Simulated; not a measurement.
# H₂Cl (doublet): correlated methods under varied settings at distance H1–H2 along a hydrogen transfer = 0.880 Å

Aim: run H₂Cl (doublet) at one geometry under a spread of methods and options, and see what each costs and gives.

Program: an electronic-structure code, Gaussian basis. Level of theory: the settings change from run to run. These are calculated values, not measurements.

7 further runs of the same task are left out: 6 that didn't finish, 1 set aside as unsound or not needed.

**1. The system**

The geometry derives from fragments relaxed apart (PBE0/def2-TZVP) and kept rigid, so it is no stationary point. A hydrogen atom is moved between rigid fragments.

3 atoms, charge 0, spin multiplicity 2.

Atoms are counted from 1 here; the program's logs count them from 0.

Bond lengths: H2–Cl3 1.531 Å.

**2. BCCD on ROHF/6-31G**

The input, in.yaml:

```yaml
crystal:
  periodic: [false, false, false]
  atoms:
    - {symbol: H, position_ang: [0.000000, 0.000000, -1.097000]}
    - {symbol: H, position_ang: [0.000000, 0.000000, -0.217000]}
    - {symbol: Cl, position_ang: [0.000000, 0.000000, 1.314000]}
basis:
  gaussian: {orbitals: 6-31G}
magnetization: {spin_polarized: false, initial_magnetization: 1}
correlation: {method: bccd, electrons: outside_noble_gas}
scf: {omitted_lower_state_checks: [cluster_reference]}
```

Command:

```bash
$ dft run in.yaml --threads 1 --pin off --events-out ev --progress --plain --max-ram 2393MiB
```

Log:

```text
Functional definition: HF
  name "HF"
  cite "Fock, Z. Phys. 61, 126 (1930) doi:10.1007/BF01340294"
  parent pbe
  exchange = exact_x
  correlation = 0
these checks for a lower state are left out or cut short: cluster_reference
204 factors; integrals over basis functions are off by at most 8.1e-4 eV
mean field evaluation 1: about -12530.8126 eV, gradient 9.2e0 eV
mean field evaluation 2: about -12530.8141 eV, gradient 9.2e0 eV
mean field evaluation 4: about -12531.3705 eV, gradient 7.8e-1 eV
mean field evaluation 8: about -12531.4011 eV, gradient 2.9e-2 eV
mean field evaluation 16: about -12530.6504 eV, gradient 4.1e0 eV
mean field -12531.40109523 eV, -460.5204961611 hartree, gradient 2.8e-6 eV, S^2 0.750000; 2 other end points of the search recorded, 0 dependent functions left out
5 core orbitals not correlated: weight in the atoms' cores, before any rotation towards them, 1.000 or more for the frozen orbitals, at most 0.000 for the correlated occupied ones
reference -12531.40109523 eV, -460.5204961611 hartree; 5, 4 occupied and 7, 8 virtual orbitals, 204 factors
second order -1.44940725 eV of doubles, -0.11415811 eV of singles
cycle   1  -1.84653547 eV  change   -2.8e-1 eV  update   4.5e-2
cycle   2  -1.95507671 eV  change   -1.1e-1 eV  update   2.1e-2
cycle   3  -1.96368021 eV  change   -8.6e-3 eV  update   8.1e-3
cycle   4  -1.96262974 eV  change    1.1e-3 eV  update   4.1e-3
cycle   5  -1.96250049 eV  change    1.3e-4 eV  update   1.2e-3
cycle   6  -1.96197364 eV  change    5.3e-4 eV  update   2.7e-4
cycle   7  -1.96191566 eV  change    5.8e-5 eV  update   9.5e-5
cycle   8  -1.96183395 eV  change    8.2e-5 eV  update   2.8e-5
cycle   9  -1.96181376 eV  change    2.0e-5 eV  update   7.4e-6
cycle  10  -1.96181440 eV  change   -6.4e-7 eV  update   2.3e-6
Total energy: -12533.36290963 eV, -460.5925915104 hartree
Checks for a lower state left out: cluster_reference
```

Wall time 0.39 s (1 thread of Intel Xeon Platinum 8488C, shared host).

From the report: correlation -1.9618 eV; largest double amplitude 0.09.

**3. HF/def2-SVPD**

The input, in.yaml:

```yaml
crystal:
  periodic: [false, false, false]
  atoms:
    - {symbol: H, position_ang: [0.000000, 0.000000, -1.097000]}
    - {symbol: H, position_ang: [0.000000, 0.000000, -0.217000]}
    - {symbol: Cl, position_ang: [0.000000, 0.000000, 1.314000]}
basis:
  gaussian: {orbitals: def2-SVPD}
magnetization: {spin_polarized: false, initial_magnetization: 1}
hamiltonian: {xc: hf}
output: {orbitals: {seedname: orbitals}}
```

Launched as before.

Log:

```text
Functional definition: HF
  name "HF"
  cite "Fock, Z. Phys. 61, 126 (1930) doi:10.1007/BF01340294"
  parent pbe
  exchange = exact_x
  correlation = 0
405 factors; integrals over basis functions are off by at most 1.1e-3 eV
mean field evaluation 1: about -12528.0110 eV, gradient 9.0e0 eV
mean field evaluation 2: about -12528.0150 eV, gradient 9.0e0 eV
mean field evaluation 4: about -12528.4912 eV, gradient 7.7e-1 eV
mean field evaluation 8: about -12528.4965 eV, gradient 2.9e-1 eV
mean field evaluation 16: about -12527.1703 eV, gradient 7.2e-1 eV
mean field -12528.49981350 eV, -460.4138760238 hartree, gradient 3.9e-5 eV, S^2 0.750000; 0 other end points of the search recorded, 0 dependent functions left out
reference -12528.49981350 eV, -460.4138760238 hartree; 10, 9 occupied and 33, 34 virtual orbitals, 405 factors
Total energy: -12528.49981350 eV, -460.4138760238 hartree
```

It took 0.27 s on 1 thread of Intel Xeon Platinum 8488C, shared host.

**4. MP2 on UHF/def2-mTZVP**

The input, in.yaml:

```yaml
crystal:
  periodic: [false, false, false]
  atoms:
    - {symbol: H, position_ang: [0.000000, 0.000000, -1.097000]}
    - {symbol: H, position_ang: [0.000000, 0.000000, -0.217000]}
    - {symbol: Cl, position_ang: [0.000000, 0.000000, 1.314000]}
basis:
  gaussian: {orbitals: def2-mTZVP}
magnetization: {spin_polarized: true, initial_magnetization: 1}
correlation: {method: mp2, electrons: valence}
```

Launched as before.

Log:

```text
Functional definition: HF
  name "HF"
  cite "Fock, Z. Phys. 61, 126 (1930) doi:10.1007/BF01340294"
  parent pbe
  exchange = exact_x
  correlation = 0
259 factors; integrals over basis functions are off by at most 7.8e-4 eV
mean field evaluation 1: about -12531.9186 eV, gradient 8.1e0 eV
mean field evaluation 2: about -12531.9189 eV, gradient 8.1e0 eV
mean field evaluation 4: about -12532.6507 eV, gradient 1.5e0 eV
mean field evaluation 8: about -12532.6890 eV, gradient 4.3e-4 eV
mean field -12532.68895853 eV, -460.5678242641 hartree, gradient 2.1e-6 eV, S^2 0.792598; 0 other end points of the search recorded, 0 dependent functions left out
5 core orbitals not correlated: weight in the atoms' cores, before any rotation towards them, 1.000 or more for the frozen orbitals, at most 0.000 for the correlated occupied ones
reference -12532.68895853 eV, -460.5678242641 hartree; 5, 4 occupied and 18, 19 virtual orbitals, 259 factors
second order -3.93718493 eV of doubles, -0.00000000 eV of singles
Total energy: -12536.62614346 eV, -460.7125131417 hartree
```

Run time: 0.21 s. Hardware: 1 thread of Intel Xeon Platinum 8488C, shared host.

From the report: ⟨S²⟩ of the determinant 0.793 (pure doublet: 0.75).

**5. HF/def2-SVPD**

The input, in.yaml:

```yaml
crystal:
  periodic: [false, false, false]
  atoms:
    - {symbol: H, position_ang: [0.000000, 0.000000, -1.097000]}
    - {symbol: H, position_ang: [0.000000, 0.000000, -0.217000]}
    - {symbol: Cl, position_ang: [0.000000, 0.000000, 1.314000]}
basis:
  gaussian: {orbitals: def2-SVPD}
magnetization: {spin_polarized: false, initial_magnetization: 1}
hamiltonian: {xc: hf}
accuracy: high
output: {orbitals: {seedname: orbitals}}
```

Same command.

Log:

```text
Functional definition: HF
  name "HF"
  cite "Fock, Z. Phys. 61, 126 (1930) doi:10.1007/BF01340294"
  parent pbe
  exchange = exact_x
  correlation = 0
676 factors; integrals over basis functions are off by at most 3.7e-9 eV
mean field evaluation 1: about -12528.0068 eV, gradient 9.0e0 eV
mean field evaluation 2: about -12528.0146 eV, gradient 9.0e0 eV
mean field evaluation 4: about -12528.4907 eV, gradient 7.7e-1 eV
mean field evaluation 8: about -12528.4998 eV, gradient 1.1e-2 eV
mean field evaluation 16: about -12526.4685 eV, gradient 1.3e1 eV
mean field -12528.49981623 eV, -460.4138761243 hartree, gradient 2.9e-8 eV, S^2 0.750000; 0 other end points of the search recorded, 0 dependent functions left out
reference -12528.49981623 eV, -460.4138761243 hartree; 10, 9 occupied and 33, 34 virtual orbitals, 676 factors
Total energy: -12528.49981623 eV, -460.4138761243 hartree
```

Run time: 0.48 s. Hardware: 1 thread of Intel Xeon Platinum 8488C, shared host.

**6. CCSD on UHF/6-31G**

The input, in.yaml:

```yaml
crystal:
  periodic: [false, false, false]
  atoms:
    - {symbol: H, position_ang: [0.000000, 0.000000, -1.097000]}
    - {symbol: H, position_ang: [0.000000, 0.000000, -0.217000]}
    - {symbol: Cl, position_ang: [0.000000, 0.000000, 1.314000]}
basis:
  gaussian: {orbitals: 6-31G}
magnetization: {spin_polarized: true, initial_magnetization: 1}
correlation: {method: ccsd, electrons: all}
```

Launched as before.

Log, shortened:

```text
Functional definition: HF
  name "HF"
  cite "Fock, Z. Phys. 61, 126 (1930) doi:10.1007/BF01340294"
  parent pbe
[...]
204 factors; integrals over basis functions are off by at most 8.1e-4 eV
[...]
mean field -12531.65275978 eV, -460.5297446625 hartree, gradient 1.4e-6 eV, S^2 0.785707; 1 other end points of the search recorded, 0 dependent functions left out
determinant -12531.65275978 eV, -460.5297446625 hartree, with singles and doubles -12533.42885195 eV, -460.5950148459 hartree
determinant -12530.17680039 eV, -460.4755041553 hartree, with singles and doubles -12531.76847457 eV, -460.5339971027 hartree
reference -12531.65275978 eV, -460.5297446625 hartree; 10, 9 occupied and 7, 8 virtual orbitals, 204 factors
second order -1.39344584 eV of doubles, -0.00000000 eV of singles
cycle   1  -1.77601096 eV  change    8.1e-5 eV  update   2.2e-4
[...]
cycle   4  -1.77597127 eV  change   -1.6e-5 eV  update   9.6e-6
Total energy: -12533.42873104 eV, -460.5950104027 hartree
```

Run time: 0.63 s. Hardware: 1 thread of Intel Xeon Platinum 8488C, shared host.

From the report: ⟨S²⟩ of the determinant 0.786 (pure doublet: 0.75); correlation -1.7760 eV; T1 0.009; largest double amplitude 0.09.

**7. CCSD(T)/STO-3G**

Changes to in.yaml since step 6:

```diff
@@ -7,4 +7,5 @@
 basis:
-  gaussian: {orbitals: 6-31G}
+  gaussian: {orbitals: STO-3G, point_charges: [{charge: -0.50, position_ang: [3.586, -0.499, -0.485]}]}
 magnetization: {spin_polarized: true, initial_magnetization: 1}
-correlation: {method: ccsd, electrons: all}
+hamiltonian: {xc: {name: PBE}}
+correlation: {method: ccsd_t, electrons: outside_noble_gas, diis_vectors: 1}
```

Same command.

Log, shortened:

```text
Functional definition: PBE
  name "PBE"
  cite "Perdew, Burke & Ernzerhof, Phys. Rev. Lett. 77, 3865 (1996) doi:10.1103/PhysRevLett.77.3865"
  parent pbe
[...]
115 factors; integrals over basis functions are off by at most 3.8e-5 eV
[...]
mean field -12409.94138567 eV, -456.0569341631 hartree, gradient 2.3e-6 eV, S^2 0.753310; 2 other end points of the search recorded, 0 dependent functions left out
5 core orbitals not correlated: weight in the atoms' cores, before any rotation towards them, 1.000 or more for the frozen orbitals, at most 0.000 for the correlated occupied ones
reference -12397.69853265 eV, -455.6070176132 hartree; 5, 4 occupied and 1, 2 virtual orbitals, 115 factors
second order -0.41306186 eV of doubles, -0.08365133 eV of singles
cycle   1  -0.67326877 eV  change   -1.7e-1 eV  update   4.1e-2
[...]
cycle  12  -0.79886545 eV  change   -9.0e-7 eV  update   6.6e-6
perturbative correction -0.00071696 eV, -0.0000263479 hartree
Total energy: -12398.49811507 eV, -455.6364017249 hartree
```

Run time: 0.39 s. Hardware: 1 thread of Intel Xeon Platinum 8488C, shared host.

From the report: ⟨S²⟩ of the determinant 0.753 (pure doublet: 0.75); correlation -0.7996 eV; T1 0.021; largest double amplitude 0.11. The orbitals are Kohn-Sham ones, so correlation energy and T1 don't compare with those on Hartree-Fock orbitals.

**8. CISD/aug-cc-pVDZ**

The input, in.yaml:

```yaml
crystal:
  periodic: [false, false, false]
  atoms:
    - {symbol: H, position_ang: [0.000000, 0.000000, -1.097000]}
    - {symbol: H, position_ang: [0.000000, 0.000000, -0.217000]}
    - {symbol: Cl, position_ang: [0.000000, 0.000000, 1.314000]}
basis:
  gaussian: {orbitals: aug-cc-pVDZ, point_charges: [{charge: 1.00, position_ang: [4.095, -0.858, -0.019]}]}
magnetization: {spin_polarized: false, initial_magnetization: 1}
correlation: {active_space: {ras: {orbitals: [4, 1, 35], electrons: 9, max_holes: 2, max_particles: 2}, fixed_orbitals: true}}
scf: {lower_state_search: light}
```

Same command.

Log:

```text
Functional definition: HF
  name "HF"
  cite "Fock, Z. Phys. 61, 126 (1930) doi:10.1007/BF01340294"
  parent pbe
  exchange = exact_x
  correlation = 0
434 factors; integrals over basis functions are off by at most 8.9e-4 eV
mean field evaluation 1: about -12532.0929 eV, gradient 8.2e0 eV
mean field evaluation 2: about -12532.0933 eV, gradient 8.2e0 eV
mean field evaluation 4: about -12532.5307 eV, gradient 8.4e-1 eV
mean field evaluation 8: about -12532.5408 eV, gradient 9.3e-3 eV
mean field evaluation 16: about -12531.2428 eV, gradient 1.3e-2 eV
mean field -12532.54084031 eV, -460.5623810203 hartree, gradient 1.8e-6 eV, S^2 0.750000; 2 other end points of the search recorded, 0 dependent functions left out
reference -12532.54084031 eV, -460.5623810203 hartree; 10, 9 occupied and 35, 36 virtual orbitals, 434 factors
state -12537.69531749 eV, -460.7518045627 hartree
Total energy: -12537.69531749 eV, -460.7518045627 hartree
```

It took 2 s on 1 thread of Intel Xeon Platinum 8488C, shared host.

From the report: 52,120 determinants.

**9. The runs in one table**

Where basis and cores are those of an earlier FCI/6-31G run (-12533.3856 eV), and the state is the same kind, the miss against it is given.

```
                                                  level         correlated  functions  energy (eV)  from FCI (meV)    time
                                     BCCD on ROHF/6-31G  outside noble gas         17  -12533.3629            22.7  0.39 s
                                           HF/def2-SVPD                            43  -12528.4998                  0.27 s
                                  MP2 on UHF/def2-mTZVP            valence         28  -12536.6261                  0.21 s
                                           HF/def2-SVPD                            43  -12528.4998                  0.48 s
                                      CCSD on UHF/6-31G                all         17  -12533.4287                  0.63 s
CCSD(T)/STO-3G (beside a point charge, on PBE orbitals)  outside noble gas         11  -12398.4981                  0.39 s
               CISD/aug-cc-pVDZ (beside a point charge)  outside noble gas         45  -12537.6953                     2 s
```

**10. Results**

| quantity | value |
| --- | --- |
| runs | 7 |
| quickest | MP2 on UHF/def2-mTZVP, 0.21 s |
| slowest | CISD/aug-cc-pVDZ (beside a point charge), 2 s |

**Reading.** Total energies in different bases, with other cores or another treatment of relativity can't be set against each other. CISD/aug-cc-pVDZ (beside a point charge) took 10 times as long as MP2 on UHF/def2-mTZVP; the jobs differ in more than the method.
